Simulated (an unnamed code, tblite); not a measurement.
# The cluster Zr₂B₂: spin-state energies by level

Aim: set other spin states of the cluster Zr₂B₂ against its singlet, on many levels of theory.

Method: as each input shows; program: unnamed code, Gaussian basis.

Plan: triplet, relaxed (GFN1-xTB, GFN2-xTB, PBE0-D4/def2-TZVP, PBE-D4/def2-TZVP, r2SCAN-D4/def2-TZVP, PBE-QIDH/def2-TZVP, LC-ωPBE/def2-TZVP, r2SCAN0-D4/def2-TZVP, r2SCANh-D4/def2-TZVP, ωB97X-V/def2-TZVP, RPA/def2-TZVP); quintet, relaxed (GFN1-xTB, GFN2-xTB, PBE0-D4/def2-TZVP, PBE-D4/def2-TZVP, r2SCAN-D4/def2-TZVP, PBE-QIDH/def2-TZVP, LC-ωPBE/def2-TZVP, r2SCAN0-D4/def2-TZVP, r2SCANh-D4/def2-TZVP, ωB97X-V/def2-TZVP, RPA/def2-TZVP); broken-symmetry singlet, at the geometry of the singlet (PBE0-D4/def2-TZVP, PBE-D4/def2-TZVP, r2SCAN-D4/def2-TZVP); the singlet's energies come from earlier runs.

1 further run of the same task is left out (set aside as unsound or not needed).

**1. The geometry**

The geometry is that of the singlet, from an earlier relaxation (PBE0-D4/def2-TZVP). At that level it is the lowest of the isomers that a small search found.

4 atoms, charge 0, spin multiplicity 1.

Atoms are counted from 1 here; the program's logs count them from 0.

Bond lengths: Zr1–B3 2.241 Å, Zr1–B4 2.241 Å, Zr2–B3 2.241 Å, Zr2–B4 2.241 Å, B3–B4 1.576 Å. Angles: B3–Zr1–B4 41.2°, B3–Zr2–B4 41.2°, Zr1–B3–Zr2 68.6°, Zr1–B3–B4 69.4°, Zr2–B3–B4 69.4°, Zr1–B4–Zr2 68.6°, Zr1–B4–B3 69.4°, Zr2–B4–B3 69.4°.

Zr takes a core potential in the def2 sets. No spin-orbit coupling is included.

**2. Relaxing the triplet**

The input, in.yaml:

```yaml
crystal:
  periodic: [false, false, false]
  atoms:
    - {symbol: Zr, position_ang: [-1.131005, 0.917226, -0.419945]}
    - {symbol: Zr, position_ang: [-0.429070, -1.448762, 0.117784]}
    - {symbol: B, position_ang: [0.966382, 0.149050, -0.605704]}
    - {symbol: B, position_ang: [0.593683, 0.382496, 0.907865]}
basis:
  gaussian: {orbitals: def2-TZVP}
magnetization: {spin_polarized: true, initial_magnetization: 2}
hamiltonian: {xc: pbe0, dispersion: d4}
scf: {lower_state_search: "off"}
output: {orbitals: {seedname: orbitals}}
relax: {f_tol: 0.02, max_steps: 100}
```

Started as:

```console
$ dft run in.yaml --threads 4 --pin off --events-out ev --progress --plain --max-ram 3916MiB
```

Log (excerpt; [...] marks lines left out):

```text
Functional definition: PBE0
  name "PBE0"
  cite "Adamo & Barone, J. Chem. Phys. 110, 6158 (1999) doi:10.1063/1.478522"
  cite "Perdew, Burke & Ernzerhof, Phys. Rev. Lett. 77, 3865 (1996) doi:10.1103/PhysRevLett.77.3865"
  parent pbe
[...]
1136 factors; their error is unknown
[...]
mean field -3904.17382681 eV, -143.4757417911 hartree, gradient 2.6e-6 eV, S^2 2.594481; 0 other end points of the search recorded, 0 dependent functions left out
[...]
reference -3904.17385769 eV, -143.4757429260 hartree; 18, 16 occupied and 124, 126 virtual orbitals, 1136 factors
[...]
relax step   7: F+E_penalty+E_count = -3904.57018042 eV  Δ(F+E_penalty+E_count) = -2.778e-5 eV  max|allowed force component| = 6.970e-4 eV/Å  Δτ_max = 0.0008 Å  (28 SCF iters, accepted)
Total energy: -3904.57021085 eV, -143.4903086359 hartree
Atom 0 at    -1.079717     1.038658    -0.426049 Å, force    -0.000376     0.000697    -0.000201 eV/Å
Atom 1 at    -0.321729    -1.516166     0.154614 Å, force     0.000359    -0.000303     0.000136 eV/Å
Atom 2 at     0.890788     0.119709    -0.636192 Å, force    -0.000145    -0.000100     0.000654 eV/Å
Atom 3 at     0.510648     0.357808     0.907628 Å, force     0.000162    -0.000295    -0.000589 eV/Å
Dipole moment:    -0.834462    -0.284315    -0.161623 e Å
Checks for a lower state left out: stability, starts, cluster_reference, orbital_swaps, neighbouring_geometries, increment
```

It took 21 s on 4 threads of AMD EPYC 7R43, shared host.

Step by step: (the energy doesn't fall at every step)

```
step  energy from step 1 (eV)  largest force component (eV/Å)
   1                   0.0000                          1.9199
   2                  -0.1781                          1.4029
   3                  -0.2079                          1.3749
   4                   0.2781                          2.3270
   5                  -0.2779                          0.1351
   6                  -0.2787                          0.0273
   7                  -0.2787                          0.0007
```

Close pairs (by a distance rule), those that changed most:

```csv
bond,before (Å),after (Å),change (Å)
Zr1–Zr2,2.526,2.727,+0.202
Zr1–B3,2.241,2.184,-0.057
Zr2–B4,2.241,2.184,-0.057
Zr2–B3,2.241,2.184,-0.057
Zr1–B4,2.241,2.184,-0.057
B3–B4,1.576,1.608,+0.031
```

**3. Triplet, first pass, PBE0-D4/def2-SVP**

start.molden holds the orbitals of an earlier run on this state, given as this run's starting guess.

The input, in.yaml:

```yaml
crystal:
  periodic: [false, false, false]
  atoms:
    - {symbol: Zr, position_ang: [-1.079717, 1.038658, -0.426049]}
    - {symbol: Zr, position_ang: [-0.321729, -1.516166, 0.154614]}
    - {symbol: B, position_ang: [0.890788, 0.119709, -0.636192]}
    - {symbol: B, position_ang: [0.510648, 0.357808, 0.907628]}
basis:
  gaussian: {orbitals: def2-SVP, initial_orbitals: start.molden}
magnetization: {spin_polarized: true, initial_magnetization: 2}
hamiltonian: {xc: pbe0, dispersion: d4}
output: {orbitals: {seedname: orbitals}}
```

The command is unchanged.

Log (excerpt; [...] marks lines left out):

```text
Functional definition: PBE0
  name "PBE0"
  cite "Adamo & Barone, J. Chem. Phys. 110, 6158 (1999) doi:10.1063/1.478522"
  cite "Perdew, Burke & Ernzerhof, Phys. Rev. Lett. 77, 3865 (1996) doi:10.1103/PhysRevLett.77.3865"
  parent pbe
[...]
1014 factors; their error is unknown
[...]
mean field -3902.36739751 eV, -143.4093567390 hartree, gradient 1.2e-5 eV, S^2 2.227099; 6 other end points of the search recorded, 0 dependent functions left out
reference -3902.36742905 eV, -143.4093578980 hartree; 18, 16 occupied and 72, 74 virtual orbitals, 1014 factors
Total energy: -3902.48626667 eV, -143.4137251000 hartree
```

Run time: 7 s. Hardware: 4 threads of AMD EPYC 7R43, shared host.

HOMO -4.14 eV, LUMO -2.07 eV (over both spins); ⟨S²⟩ 2.227 (pure: 2.00). Doubts: spin contamination.

**4. Triplet, GFN1-xTB**

Tight binding, by tblite at 300 K electronic temperature and without a spin-polarisation term:

```python
tblite.interface.Calculator('GFN1-xTB', numbers, positions, charge=0, uhf=2).singlepoint()
```

Energy -142.2371 eV.

**5. Triplet, GFN2-xTB**

Tight binding, by tblite at 300 K electronic temperature and without a spin-polarisation term:

```python
tblite.interface.Calculator('GFN2-xTB', numbers, positions, charge=0, uhf=2).singlepoint()
```

Energy -139.1552 eV.

**6. Triplet, PBE0-D4/def2-TZVP**

Edit in.yaml of step 3 so:

```diff
@@ -8,5 +8,6 @@
 basis:
-  gaussian: {orbitals: def2-SVP, initial_orbitals: start.molden}
+  gaussian: {orbitals: def2-TZVP, initial_orbitals: start.molden}
 magnetization: {spin_polarized: true, initial_magnetization: 2}
 hamiltonian: {xc: pbe0, dispersion: d4}
+scf: {omitted_lower_state_checks: [starts]}
 output: {orbitals: {seedname: orbitals}}
```

Same command.

Log (excerpt; [...] marks lines left out):

```text
Functional definition: PBE0
  name "PBE0"
  cite "Adamo & Barone, J. Chem. Phys. 110, 6158 (1999) doi:10.1063/1.478522"
  cite "Perdew, Burke & Ernzerhof, Phys. Rev. Lett. 77, 3865 (1996) doi:10.1103/PhysRevLett.77.3865"
  parent pbe
[...]
1136 factors; their error is unknown
[...]
mean field -3904.45134280 eV, -143.4859403155 hartree, gradient 1.4e-5 eV, S^2 2.288675; 0 other end points of the search recorded, 0 dependent functions left out
reference -3904.45137323 eV, -143.4859414339 hartree; 18, 16 occupied and 124, 126 virtual orbitals, 1136 factors
Total energy: -3904.57021085 eV, -143.4903086359 hartree
Checks for a lower state left out: starts
```

It took 8 s on 4 threads of AMD EPYC 7R43, shared host.

HOMO -4.15 eV, LUMO -2.05 eV (over both spins); ⟨S²⟩ 2.289 (pure: 2.00). Doubts: spin contamination.

**7. Triplet, PBE-D4/def2-TZVP**

Edit in.yaml of step 6 so:

```diff
@@ -10,3 +10,3 @@
 magnetization: {spin_polarized: true, initial_magnetization: 2}
-hamiltonian: {xc: pbe0, dispersion: d4}
+hamiltonian: {xc: pbe, dispersion: d4}
 scf: {omitted_lower_state_checks: [starts]}
```

Same command.

Log (excerpt; [...] marks lines left out):

```text
Functional definition: PBE
  name "PBE"
  cite "Perdew, Burke & Ernzerhof, Phys. Rev. Lett. 77, 3865 (1996) doi:10.1103/PhysRevLett.77.3865"
  parent pbe
[...]
980 factors; their error is unknown
[...]
mean field -3906.40270030 eV, -143.5576513810 hartree, gradient 9.3e-6 eV, S^2 2.033273; 0 other end points of the search recorded, 0 dependent functions left out
reference -3906.40273881 eV, -143.5576527965 hartree; 18, 16 occupied and 124, 126 virtual orbitals, 980 factors
Total energy: -3906.54424749 eV, -143.5628531444 hartree
Checks for a lower state left out: starts
```

It took 3.1 s on 4 threads of AMD EPYC 7R43, shared host.

HOMO -3.53 eV, LUMO -2.92 eV (over both spins); ⟨S²⟩ 2.033 (pure: 2.00).

**8. Triplet, r2SCAN-D4/def2-TZVP**

Edit in.yaml of step 7 so:

```diff
@@ -10,3 +10,3 @@
 magnetization: {spin_polarized: true, initial_magnetization: 2}
-hamiltonian: {xc: pbe, dispersion: d4}
+hamiltonian: {xc: r2scan, dispersion: d4}
 scf: {omitted_lower_state_checks: [starts]}
```

Same command.

Log (excerpt; [...] marks lines left out):

```text
Functional definition: r2SCAN
  name "r2SCAN"
  cite "Furness, Kaplan, Ning, Perdew & Sun, J. Phys. Chem. Lett. 11, 8208 (2020) doi:10.1021/acs.jpclett.0c02405"
  cite "Furness, Kaplan, Ning, Perdew & Sun, J. Phys. Chem. Lett. 11, 9248 (2020) doi:10.1021/acs.jpclett.0c03077"
  parent r2scan
[...]
980 factors; their error is unknown
[...]
mean field -3907.54895589 eV, -143.5997754972 hartree, gradient 5.0e-6 eV, S^2 2.471861; 0 other end points of the search recorded, 0 dependent functions left out
reference -3907.54898463 eV, -143.5997765534 hartree; 18, 16 occupied and 124, 126 virtual orbitals, 980 factors
Total energy: -3907.57328366 eV, -143.6006695261 hartree
Checks for a lower state left out: starts
```

Run time: 13 s. Hardware: 4 threads of AMD EPYC 7R43, shared host.

From the report: HOMO -3.70 eV, LUMO -2.71 eV (over both spins); ⟨S²⟩ 2.472 (pure: 2.00). Doubts: spin contamination.

**9. Triplet, PBE-QIDH/def2-TZVP**

Edit in.yaml of step 8 so:

```diff
@@ -10,4 +10,3 @@
 magnetization: {spin_polarized: true, initial_magnetization: 2}
-hamiltonian: {xc: r2scan, dispersion: d4}
+hamiltonian: {xc: {name: PBE-QIDH}}
 scf: {omitted_lower_state_checks: [starts]}
-output: {orbitals: {seedname: orbitals}}
```

Launched as before.

Log (excerpt; [...] marks lines left out):

```text
Functional definition: PBE-QIDH
  name "PBE-QIDH"
  cite "Brémond, Sancho-García, Pérez-Jiménez & Adamo, J. Chem. Phys. 141, 031101 (2014) doi:10.1063/1.4890314"
  cite "Perdew, Burke & Ernzerhof, Phys. Rev. Lett. 77, 3865 (1996) doi:10.1103/PhysRevLett.77.3865"
[...]
1122 factors; integrals over basis functions are off by at most 8.6e-4 eV
[...]
mean field -3890.93373801 eV, -142.9891775024 hartree, gradient 3.1e-6 eV, S^2 2.872041; 0 other end points of the search recorded, 0 dependent functions left out
2 core orbitals not correlated: weight in the atoms' cores, before any rotation towards them, 1.000 or more for the frozen orbitals, at most 0.000 for the correlated occupied ones
reference -3890.93375069 eV, -142.9891779684 hartree; 16, 14 occupied and 124, 126 virtual orbitals, 1122 factors
second order -27.11351173 eV of doubles, -0.00000000 eV of singles
Total energy: -3899.97158794 eV, -143.3213123611 hartree
Checks for a lower state left out: starts
```

Run time: 7.5 s. Hardware: 4 threads of AMD EPYC 7R43, shared host.

From the report: ⟨S²⟩ 2.872 (pure: 2.00). Doubts: spin contamination.

**10. Triplet, LC-ωPBE/def2-TZVP**

Edit in.yaml of step 9 so:

```diff
@@ -10,3 +10,4 @@
 magnetization: {spin_polarized: true, initial_magnetization: 2}
-hamiltonian: {xc: {name: PBE-QIDH}}
+hamiltonian: {xc: {name: LC-wPBE}}
 scf: {omitted_lower_state_checks: [starts]}
+output: {orbitals: {seedname: orbitals}}
```

Launched as before.

Log (excerpt; [...] marks lines left out):

```text
Functional definition: LC-wPBE
  name "LC-wPBE"
  cite "Vydrov & Scuseria, J. Chem. Phys. 125, 234109 (2006) doi:10.1063/1.2409292"
  cite "Heyd & Scuseria, J. Chem. Phys. 120, 7274 (2004) doi:10.1063/1.1668634"
  cite "Ernzerhof & Perdew, J. Chem. Phys. 109, 3313 (1998) doi:10.1063/1.476928"
  cite "Perdew, Burke & Ernzerhof, Phys. Rev. Lett. 77, 3865 (1996) doi:10.1103/PhysRevLett.77.3865"
  parent pbe
[...]
980 factors; their error is unknown
390 factors; integrals over basis functions are off by at most 3.3e-5 eV
[...]
mean field -3904.36789013 eV, -143.4828734868 hartree, gradient 4.1e-6 eV, S^2 2.702330; 0 other end points of the search recorded, 0 dependent functions left out
reference -3904.36789014 eV, -143.4828734870 hartree; 18, 16 occupied and 124, 126 virtual orbitals, 980 factors
Total energy: -3904.36789014 eV, -143.4828734870 hartree
Checks for a lower state left out: starts
```

Wall time 9 s (4 threads of AMD EPYC 7R43, shared host).

Report: HOMO -5.91 eV, LUMO -0.43 eV (over both spins); ⟨S²⟩ 2.702 (pure: 2.00). Doubts: spin contamination.

**11. Triplet, r2SCAN0-D4/def2-TZVP**

Edit in.yaml of step 10 so:

```diff
@@ -10,3 +10,3 @@
 magnetization: {spin_polarized: true, initial_magnetization: 2}
-hamiltonian: {xc: {name: LC-wPBE}}
+hamiltonian: {xc: {name: r2SCAN0}, dispersion: d4}
 scf: {omitted_lower_state_checks: [starts]}
```

The command is unchanged.

Log (excerpt; [...] marks lines left out):

```text
Functional definition: r2SCAN0
  name "r2SCAN0"
  cite "Bursch, Neugebauer, Ehlert & Grimme, J. Chem. Phys. 156, 134105 (2022) doi:10.1063/5.0086040"
  cite "Furness, Kaplan, Ning, Perdew & Sun, J. Phys. Chem. Lett. 11, 8208 (2020) doi:10.1021/acs.jpclett.0c02405"
  cite "Furness, Kaplan, Ning, Perdew & Sun, J. Phys. Chem. Lett. 11, 9248 (2020) doi:10.1021/acs.jpclett.0c03077"
  parent r2scan
[...]
1136 factors; their error is unknown
[...]
mean field -3904.96382464 eV, -143.5047736761 hartree, gradient 3.4e-6 eV, S^2 2.667574; 0 other end points of the search recorded, 0 dependent functions left out
reference -3904.96384687 eV, -143.5047744931 hartree; 18, 16 occupied and 124, 126 virtual orbitals, 1136 factors
Total energy: -3904.99668848 eV, -143.5059813997 hartree
Checks for a lower state left out: starts
```

Run time: 15 s. Hardware: 4 threads of AMD EPYC 7R43, shared host; peak memory 0.63 GiB.

HOMO -4.27 eV, LUMO -1.93 eV (over both spins); ⟨S²⟩ 2.668 (pure: 2.00). Doubts: spin contamination.

**12. Triplet, r2SCANh-D4/def2-TZVP**

Edit in.yaml of step 11 so:

```diff
@@ -10,3 +10,3 @@
 magnetization: {spin_polarized: true, initial_magnetization: 2}
-hamiltonian: {xc: {name: r2SCAN0}, dispersion: d4}
+hamiltonian: {xc: {name: r2SCANh}, dispersion: d4}
 scf: {omitted_lower_state_checks: [starts]}
```

Same command.

Log (excerpt; [...] marks lines left out):

```text
Functional definition: r2SCANh
  name "r2SCANh"
  cite "Bursch, Neugebauer, Ehlert & Grimme, J. Chem. Phys. 156, 134105 (2022) doi:10.1063/5.0086040"
  cite "Furness, Kaplan, Ning, Perdew & Sun, J. Phys. Chem. Lett. 11, 8208 (2020) doi:10.1021/acs.jpclett.0c02405"
  cite "Furness, Kaplan, Ning, Perdew & Sun, J. Phys. Chem. Lett. 11, 9248 (2020) doi:10.1021/acs.jpclett.0c03077"
  parent r2scan
[...]
980 factors; their error is unknown
[...]
mean field -3906.49429880 eV, -143.5610175639 hartree, gradient 7.1e-6 eV, S^2 2.554511; 0 other end points of the search recorded, 0 dependent functions left out
reference -3906.49432491 eV, -143.5610185235 hartree; 18, 16 occupied and 124, 126 virtual orbitals, 980 factors
Total energy: -3906.52268709 eV, -143.5620608144 hartree
Checks for a lower state left out: starts
```

Run time: 14 s. Hardware: 4 threads of AMD EPYC 7R43, shared host; peak memory 0.61 GiB.

Report: HOMO -3.93 eV, LUMO -2.39 eV (over both spins); ⟨S²⟩ 2.555 (pure: 2.00). Doubts: spin contamination.

[end of part 1 of 3]
